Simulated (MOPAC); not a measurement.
Input for MOPAC: PM3 on CH2O2 (SMILES O=CO).

```
PM3 1SCF PRECISE CHARGE=0 THREADS=1
CH2O2

O      0.94392952 1     0.64539657 1     3.80661337 1
C      0.10130411 1    -0.08622643 1     4.25115348 1
O     -0.76541025 1    -0.80724470 1     3.53948333 1
H     -0.06369948 1    -0.25671390 1     5.32450900 1
H     -0.61165143 1    -0.64979494 1     2.58194558 1
```

Output:

```
*******************************************************************************
 **                                                                           **
 **                              MOPAC v23.2.5                                **
 **                                                                           **
 *******************************************************************************
 ** MOPAC's Digital Object Identifier: https://doi.org/10.5281/zenodo.6511958 **
 **                                                                           **
 ** Please cite the open-source release paper for use of this MOPAC version:  **
 ** J. E. Moussa and J. J. P. Stewart (2026)                                  **
 ** MOPAC: An open-source semiempirical molecular orbital program             **
 ** J. Open Source Softw., 11(119), 8025, https://doi.org/10.21105/joss.08025 **
 *******************************************************************************

                              PM3 CALCULATION RESULTS

 *******************************************************************************
 *  PM3        - The PM3 Hamiltonian to be used
 *
 *
 *
 *                 CHARGE ON SYSTEM = 0
 *
 *
 *
 *  PRECISE    - TIGHTER CRITERIA TO BE USED
 *  1SCF       - DO 1 SCF AND THEN STOP
 *  THREADS=1  - MULTI-THREADING NOT USED
 *  T=         - A TIME OF 172800.0 SECONDS REQUESTED
 *  DUMP=N     - RESTART FILE WRITTEN EVERY 7200.0 SECONDS REQUESTED
 *******************************************************************************
PM3 1SCF PRECISE CHARGE=0 THREADS=1
 CH2O2

   ATOM   CHEMICAL          X               Y               Z
  NUMBER   SYMBOL      (ANGSTROMS)     (ANGSTROMS)     (ANGSTROMS)

     1       O          0.94392952  *   0.64539657  *   3.80661337  *
     2       C          0.10130411  *  -0.08622643  *   4.25115348  *
     3       O         -0.76541025  *  -0.80724470  *   3.53948333  *
     4       H         -0.06369948  *  -0.25671390  *   5.32450900  *
     5       H         -0.61165143  *  -0.64979494  *   2.58194558  *



          CARTESIAN COORDINATES

    NO.       ATOM           X           Y           Z

     1         O          0.9439      0.6454      3.8066
     2         C          0.1013     -0.0862      4.2512
     3         O         -0.7654     -0.8072      3.5395
     4         H         -0.0637     -0.2567      5.3245
     5         H         -0.6117     -0.6498      2.5819

  H: (PM3): J. J. P. STEWART, J. COMP. CHEM. 10, 209 (1989).
  C: (PM3): J. J. P. STEWART, J. COMP. CHEM. 10, 209 (1989).
  O: (PM3): J. J. P. STEWART, J. COMP. CHEM. 10, 209 (1989).

           Empirical Formula: C H2 O2  =     5 atoms



      MOLECULAR POINT GROUP   :   Cs


      RHF CALCULATION, NO. OF DOUBLY OCCUPIED LEVELS = 9


 -------------------------------------------------------------------------------
 PM3 1SCF PRECISE CHARGE=0 THREADS=1
 CH2O2



     1SCF WAS SPECIFIED, SO BFGS WAS NOT USED
     SCF FIELD WAS ACHIEVED


                              PM3 CALCULATION
                                                       MOPAC v23.2.5 Linux




          FINAL HEAT OF FORMATION =        -91.90536 KCAL/MOL =    -384.53204 KJ/MOL


          COSMO AREA              =         71.36 SQUARE ANGSTROMS
          COSMO VOLUME            =         52.42 CUBIC ANGSTROMS

          IONIZATION POTENTIAL    =         11.501246 EV
          HOMO LUMO ENERGIES (EV) =        -11.501  1.043
          NO. OF FILLED LEVELS    =          9
          MOLECULAR WEIGHT        =         46.0256         POINT GROUP:  Cs

          MOLECULAR DIMENSIONS (Angstroms)

            Atom       Atom       Distance
            H     5    H     4     2.82426
            O     3    O     1     2.11522
            H     4    C     2     0.00018


          SCF CALCULATIONS        =          1





   ATOM   CHEMICAL          X               Y               Z
  NUMBER   SYMBOL      (ANGSTROMS)     (ANGSTROMS)     (ANGSTROMS)

     1       O          0.94392952  *   0.64539657  *   3.80661337  *
     2       C          0.10130411  *  -0.08622643  *   4.25115348  *
     3       O         -0.76541025  *  -0.80724470  *   3.53948333  *
     4       H         -0.06369948  *  -0.25671390  *   5.32450900  *
     5       H         -0.61165143  *  -0.64979494  *   2.58194558  *

                             CARTESIAN COORDINATES

   1    O        0.943929520     0.645396570     3.806613370
   2    C        0.101304110    -0.086226430     4.251153480
   3    O       -0.765410250    -0.807244700     3.539483330
   4    H       -0.063699480    -0.256713900     5.324509000
   5    H       -0.611651430    -0.649794940     2.581945580


           Empirical Formula: C H2 O2  =     5 atoms



      MOLECULAR POINT GROUP   :   Cs


                  EIGENVALUES
 -39.93769 -36.17138 -23.58302 -18.44119 -18.16998 -16.00096 -14.55557 -12.45313
 -11.50125   1.04252   2.12630   3.63546   4.62252   6.96248


              NET ATOMIC CHARGES AND DIPOLE CONTRIBUTIONS

  ATOM NO.   TYPE          CHARGE      No. of ELECS.   s-Pop       p-Pop
    1          O          -0.387580        6.3876     1.86140     4.52618
    2          C           0.383026        3.6170     1.17249     2.44448
    3          O          -0.298539        6.2985     1.80528     4.49326
    4          H           0.088385        0.9116     0.91161
    5          H           0.214708        0.7853     0.78529
 DIPOLE           X         Y         Z       TOTAL
 POINT-CHG.    -1.131    -0.982     0.582     1.607
 HYBRID         0.018     0.026    -0.392     0.393
 SUM           -1.113    -0.956     0.190     1.480


          ATOMIC ORBITAL ELECTRON POPULATIONS

     Atom    s        px        py        pz
    1  O   1.86140   1.35174   1.36130   1.81314
    2  C   1.17249   0.77758   0.76322   0.90368
    3  O   1.80528   1.58144   1.66204   1.24977
    4  H   0.91161
    5  H   0.78529

 **********************
 *                    *
 * JOB ENDED NORMALLY *
 *                    *
 **********************




 == MOPAC DONE ==
```

The run finished.

Cost: about 0.020 core-seconds (a rough figure).
